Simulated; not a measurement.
# MgNH (triplet): wave-function methods side by side at distance N1–Mg2 = 1.655 Å, 6-31G, part 2 of 2

Gaussian basis; 6-31G, core rule «outside noble gas», up to 6 orbitals frozen. Earlier steps stand in the parts before.

## 9. CISDTQ

Contents of in.yaml:

```yaml
crystal:
  periodic: [false, false, false]
  atoms:
    - {symbol: N, position_ang: [0.000000, 0.000000, 0.214667]}
    - {symbol: Mg, position_ang: [0.000000, 0.000000, -1.440333]}
    - {symbol: H, position_ang: [0.000000, 0.000000, 1.225667]}
basis:
  gaussian: {orbitals: 6-31G}
magnetization: {spin_polarized: false, initial_magnetization: 2}
correlation: {active_space: {ras: {orbitals: [3, 2, 13], electrons: 8, max_holes: 4, max_particles: 4}, fixed_orbitals: true}}
```

Run with:

```bash
$ dft run in.yaml --threads 1 --pin off --events-out ev --progress --plain --max-ram 2393MiB
```

Standard output:

```text
Functional definition: HF
  name "HF"
  cite "Fock, Z. Phys. 61, 126 (1930) doi:10.1007/BF01340294"
  parent pbe
  exchange = exact_x
  correlation = 0
301 factors; integrals over basis functions are off by at most 2.5e-4 eV
mean field evaluation 1: about -6924.4390 eV, gradient 2.1e1 eV
mean field evaluation 2: about -6924.4661 eV, gradient 2.1e1 eV
mean field evaluation 4: about -6926.0197 eV, gradient 2.4e0 eV
mean field evaluation 8: about -6926.0603 eV, gradient 7.5e-4 eV
mean field evaluation 16: about -6926.0603 eV, gradient 2.1e-4 eV
mean field -6926.06032141 eV, -254.5280221594 hartree, gradient 2.2e-6 eV, S^2 2.000000; 2 other end points of the search recorded, 0 dependent functions left out
reference -6926.06032141 eV, -254.5280221594 hartree; 11, 9 occupied and 13, 15 virtual orbitals, 301 factors
state -6928.90846611 eV, -254.6326895466 hartree
Total energy: -6928.90846611 eV, -254.6326895466 hartree
```

Wall time 3.2 s (1 thread of Arm Neoverse V2, shared host).

From the report: 274,840 determinants.

## 10. CCSDTQ on ROHF

in.yaml, as its differences from that of step 9:

```diff
@@ -9,2 +9,2 @@
 magnetization: {spin_polarized: false, initial_magnetization: 2}
-correlation: {active_space: {ras: {orbitals: [3, 2, 13], electrons: 8, max_holes: 4, max_particles: 4}, fixed_orbitals: true}}
+correlation: {method: ccsdtq, electrons: outside_noble_gas}
```

The command is unchanged.

Standard output (excerpt; [...] marks lines left out):

```text
Functional definition: HF
  name "HF"
  cite "Fock, Z. Phys. 61, 126 (1930) doi:10.1007/BF01340294"
  parent pbe
[...]
504 factors; integrals over basis functions are off by at most 1.2e-7 eV
[...]
mean field -6926.06039827 eV, -254.5280249840 hartree, gradient 2.2e-6 eV, S^2 2.000000; 3 other end points of the search recorded, 0 dependent functions left out
determinant -6926.06039827 eV, -254.5280249840 hartree, with singles and doubles -6928.84791072 eV, -254.6304641771 hartree
determinant -6923.30158720 eV, -254.4266405471 hartree, with singles and doubles -6926.16760651 eV, -254.5319648142 hartree
6 core orbitals not correlated: weight in the atoms' cores, before any rotation towards them, 0.999 or more for the frozen orbitals, at most 0.000 for the correlated occupied ones
reference -6926.06039827 eV, -254.5280249840 hartree; 5, 3 occupied and 13, 15 virtual orbitals, 504 factors
second order -2.41951752 eV of doubles, -0.01808750 eV of singles
cycle   1  -2.62516212 eV  change   -1.9e-1 eV  update   6.1e-2
[...]
cycle  21  -2.85221458 eV  change    4.7e-8 eV  update   8.7e-7
Total energy: -6928.91261284 eV, -254.6328419363 hartree
```

Run time: 21 s. Hardware: 1 thread of Arm Neoverse V2, shared host.

From the report: correlation -2.8522 eV; T1 0.022; largest double amplitude 0.05.

## 11. CCSDTQ on UHF

in.yaml, as its differences from that of step 10:

```diff
@@ -8,3 +8,3 @@
   gaussian: {orbitals: 6-31G}
-magnetization: {spin_polarized: false, initial_magnetization: 2}
+magnetization: {spin_polarized: true, initial_magnetization: 2}
 correlation: {method: ccsdtq, electrons: outside_noble_gas}
```

The command is unchanged.

Standard output (excerpt; [...] marks lines left out):

```text
Functional definition: HF
  name "HF"
  cite "Fock, Z. Phys. 61, 126 (1930) doi:10.1007/BF01340294"
  parent pbe
[...]
504 factors; integrals over basis functions are off by at most 1.2e-7 eV
[...]
mean field -6926.09675587 eV, -254.5293611013 hartree, gradient 4.9e-6 eV, S^2 2.004667; 4 other end points of the search recorded, 0 dependent functions left out
determinant -6926.09675587 eV, -254.5293611013 hartree, with singles and doubles -6928.84859874 eV, -254.6304894615 hartree
determinant -6923.43865941 eV, -254.4316778582 hartree, with singles and doubles -6926.16974669 eV, -254.5320434643 hartree
6 core orbitals not correlated: weight in the atoms' cores, before any rotation towards them, 0.999 or more for the frozen orbitals, at most 0.000 for the correlated occupied ones
reference -6926.09675587 eV, -254.5293611013 hartree; 5, 3 occupied and 13, 15 virtual orbitals, 504 factors
second order -2.41099151 eV of doubles, -0.00000000 eV of singles
cycle   1  -2.59235760 eV  change   -1.8e-1 eV  update   6.0e-2
[...]
cycle  21  -2.81646896 eV  change    1.5e-7 eV  update   7.5e-7
Total energy: -6928.91322483 eV, -254.6328644264 hartree
```

It took 20 s on 1 thread of Arm Neoverse V2, shared host.

From the report: ⟨S²⟩ of the determinant 2.005 (pure triplet: 2.00); correlation -2.8165 eV; T1 0.021; largest double amplitude 0.05.

## 12. CASSCF and MRCISD+Q, 4 electrons in 4 orbitals

in.yaml, as its differences from that of step 11:

```diff
@@ -8,3 +8,3 @@
   gaussian: {orbitals: 6-31G}
-magnetization: {spin_polarized: true, initial_magnetization: 2}
-correlation: {method: ccsdtq, electrons: outside_noble_gas}
+magnetization: {spin_polarized: false, initial_magnetization: 2}
+correlation: {method: fic_mrcisd_q, electrons: outside_noble_gas, active_space: {window: {electrons: 4, orbitals: 4}}}
```

Same command.

Standard output (excerpt; [...] marks lines left out):

```text
Functional definition: HF
  name "HF"
  cite "Fock, Z. Phys. 61, 126 (1930) doi:10.1007/BF01340294"
  parent pbe
[...]
301 factors; integrals over basis functions are off by at most 2.5e-4 eV
[...]
mean field -6926.06032141 eV, -254.5280221594 hartree, gradient 2.2e-6 eV, S^2 2.000000; 2 other end points of the search recorded, 0 dependent functions left out
reference -6926.06032141 eV, -254.5280221594 hartree; 11, 9 occupied and 13, 15 virtual orbitals, 301 factors
state -6926.59295305 eV, -254.5475960113 hartree
contracted CI cycle   1: correlation 0.00000000 eV, 0.0000000000 hartree, residual 1.24e1 eV
contracted CI cycle   2: correlation -2.05420737 eV, -0.0754907285 hartree, residual 2.41e0 eV
contracted CI cycle   3: correlation -2.17378500 eV, -0.0798851254 hartree, residual 8.40e-1 eV
contracted CI cycle   4: correlation -2.19022740 eV, -0.0804893724 hartree, residual 2.81e-1 eV
contracted CI cycle   5: correlation -2.19187183 eV, -0.0805498039 hartree, residual 9.58e-2 eV
contracted CI cycle   6: correlation -2.19205236 eV, -0.0805564384 hartree, residual 2.81e-2 eV
contracted CI cycle   7: correlation -2.19206789 eV, -0.0805570090 hartree, residual 8.99e-3 eV
contracted CI cycle   8: correlation -2.19206959 eV, -0.0805570716 hartree, residual 3.09e-3 eV
contracted CI cycle   9: correlation -2.19206978 eV, -0.0805570786 hartree, residual 9.95e-4 eV
state -6926.59295305 eV, -254.5475960113 hartree; corrected -6928.88377384 eV, -254.6317821226 hartree
Total energy: -6928.88377384 eV, -254.6317821226 hartree
```

It took 0.54 s on 1 thread of Arm Neoverse V2, shared host.

From the report: 18 determinants; active occupations 1.98, 1.00, 1.00, 0.02.

## 13. CASSCF and NEVPT2, 4 electrons in 4 orbitals

in.yaml, as its differences from that of step 12:

```diff
@@ -9,2 +9,2 @@
 magnetization: {spin_polarized: false, initial_magnetization: 2}
-correlation: {method: fic_mrcisd_q, electrons: outside_noble_gas, active_space: {window: {electrons: 4, orbitals: 4}}}
+correlation: {method: sc_nevpt2, electrons: outside_noble_gas, active_space: {window: {electrons: 4, orbitals: 4}}}
```

The command is unchanged.

Standard output:

```text
Functional definition: HF
  name "HF"
  cite "Fock, Z. Phys. 61, 126 (1930) doi:10.1007/BF01340294"
  parent pbe
  exchange = exact_x
  correlation = 0
301 factors; integrals over basis functions are off by at most 2.5e-4 eV
mean field evaluation 1: about -6924.4390 eV, gradient 2.1e1 eV
mean field evaluation 2: about -6924.4661 eV, gradient 2.1e1 eV
mean field evaluation 4: about -6926.0197 eV, gradient 2.4e0 eV
mean field evaluation 8: about -6926.0603 eV, gradient 7.5e-4 eV
mean field evaluation 16: about -6926.0603 eV, gradient 2.1e-4 eV
mean field -6926.06032141 eV, -254.5280221594 hartree, gradient 2.2e-6 eV, S^2 2.000000; 2 other end points of the search recorded, 0 dependent functions left out
reference -6926.06032141 eV, -254.5280221594 hartree; 11, 9 occupied and 13, 15 virtual orbitals, 301 factors
state -6926.59295305 eV, -254.5475960113 hartree
state -6926.59295305 eV, -254.5475960113 hartree; corrected -6928.57110764 eV, -254.6202918517 hartree
Total energy: -6928.57110764 eV, -254.6202918517 hartree
```

Run time: 0.33 s. Hardware: 1 thread of Arm Neoverse V2, shared host.

From the report: 18 determinants; active occupations 1.98, 1.00, 1.00, 0.02.

## 14. Full CI

in.yaml, as its differences from that of step 13:

```diff
@@ -9,2 +9,2 @@
 magnetization: {spin_polarized: false, initial_magnetization: 2}
-correlation: {method: sc_nevpt2, electrons: outside_noble_gas, active_space: {window: {electrons: 4, orbitals: 4}}}
+correlation: {method: fci, electrons: outside_noble_gas}
```

Launched as before.

Standard output:

```text
Functional definition: HF
  name "HF"
  cite "Fock, Z. Phys. 61, 126 (1930) doi:10.1007/BF01340294"
  parent pbe
  exchange = exact_x
  correlation = 0
504 factors; integrals over basis functions are off by at most 1.2e-7 eV
mean field evaluation 1: about -6924.4390 eV, gradient 2.1e1 eV
mean field evaluation 2: about -6924.4661 eV, gradient 2.1e1 eV
mean field evaluation 4: about -6926.0198 eV, gradient 2.4e0 eV
mean field evaluation 8: about -6926.0604 eV, gradient 7.5e-4 eV
mean field evaluation 16: about -6926.0604 eV, gradient 2.1e-4 eV
mean field -6926.06039827 eV, -254.5280249840 hartree, gradient 2.2e-6 eV, S^2 2.000000; 2 other end points of the search recorded, 0 dependent functions left out
mean field evaluation 32: about -6926.0968 eV, gradient 2.6e-4 eV
6 core orbitals not correlated: weight in the atoms' cores, before any rotation towards them, 0.999 or more for the frozen orbitals, at most 0.000 for the correlated occupied ones
reference -6926.06039827 eV, -254.5280249840 hartree; 5, 3 occupied and 13, 15 virtual orbitals, 504 factors
state -6928.91255512 eV, -254.6328398152 hartree
Total energy: -6928.91255512 eV, -254.6328398152 hartree
```

Run time: 14 s. Hardware: 1 thread of Arm Neoverse V2, shared host; peak memory 0.29 GiB.

From the report: 2,340,800 determinants, symmetry B2.

## 15. Natural occupations

Natural occupations of the FCI state about the gap (report; correlated orbitals 1 to 10): 1.981, 1.967, 1.959, 0.996, 0.990, 0.034, 0.027, 0.017, 0.013, 0.005. The count of effectively unpaired electrons, Σ n²(2 − n)², is 2.02; a single determinant of this spin has 2.

## 16. All levels against the top one

The yardstick is full CI for this spin, exact in this basis with these frozen cores. Rows without a time are mean-field rows or come out of runs for another level: lower rungs of the coupled-cluster runs, CASSCF and MRCISD of the multireference runs, or the Hartree-Fock search.

Differences are taken before rounding.

```
       method  energy from the lowest ROHF (meV)  from FCI (meV)    time
          ROHF                               0.0         +2852.2        
          UHF                             -36.4         +2815.9        
         RMP2                           -2437.6          +414.6        
         UMP2                           -2447.3          +404.9        
         CISD                           -2691.3          +161.0   0.6 s
        RCCSD                           -2789.5           +62.7        
        UCCSD                           -2790.3           +61.9        
     RCCSD(T)                           -2835.2           +17.0  0.48 s
     UCCSD(T)                           -2835.7           +16.5  0.63 s
      BCCD(T)                           -2834.5           +17.8  0.57 s
       RCCSDT                           -2845.3            +6.9        
       UCCSDT                           -2845.9            +6.3        
       CISDTQ                           -2848.1            +4.1   3.2 s
    RCCSDT(Q)                           -2852.1            +0.2   2.6 s
    UCCSDT(Q)                           -2853.5            -1.3   2.5 s
      RCCSDTQ                           -2852.3            -0.1    21 s
      UCCSDTQ                           -2852.9            -0.7    20 s
  CASSCF pair                            -532.6         +2319.6        
  NEVPT2 pair                           -2510.8          +341.4  0.33 s
  MRCISD pair                           -2724.7          +127.5        
MRCISD+Q pair                           -2823.5           +28.8  0.54 s
          FCI                           -2852.2               0    14 s
```

Among the levels timed on like hardware and quicker than the yardstick, those that no quicker one beats, quickest first: NEVPT2 pair (0.33 s, +341.4 meV); RCCSD(T) (0.48 s, +17.0 meV); UCCSD(T) (0.63 s, +16.5 meV); UCCSDT(Q) (2.5 s, -1.3 meV); RCCSDT(Q) (2.6 s, +0.2 meV). Runs this short are mostly start-up, so their order is noise.

## 17. Outcome

What follows sums up all 2 parts.

| quantity | value |
| --- | --- |
| FCI from the ROHF energy | -2.8522 eV |
| RMP2 from FCI | +414.6 meV |
| UMP2 from FCI | +404.9 meV |
| RCCSD from FCI | +62.7 meV |
| RCCSD(T) from FCI | +17.0 meV |
| UCCSD(T) from FCI | +16.5 meV |
| RCCSDT(Q) from FCI | +0.2 meV |
| UCCSDT(Q) from FCI | -1.3 meV |
| NEVPT2 pair from FCI | +341.4 meV |
| MRCISD+Q pair from FCI | +28.8 meV |
| levels within 1 kcal/mol (43 meV) | RCCSD(T), UCCSD(T), BCCD(T), RCCSDT, UCCSDT, CISDTQ, RCCSDT(Q), UCCSDT(Q), RCCSDTQ, UCCSDTQ, MRCISD+Q pair |
| T1 diagnostic | 0.023 |
| effectively unpaired electrons | 2.02 |

RCCSD(T) lands +17.0 meV from the yardstick (0.6 % of the correlation energy). One determinant dominates. Of the multireference levels listed MRCISD+Q pair comes nearest in total energy (+28.8 meV), which doesn't show that its space is the better one. These misses are within one basis, not against nature; the frozen cores of restricted and unrestricted runs differ, which can shift their rows.

Levels on UHF freeze UHF's core orbitals, full CI those of ROHF, so the U rows can settle a little off it for that reason alone.

With open shells the CI space here admits some higher excitations, so it is larger than plain CISD.
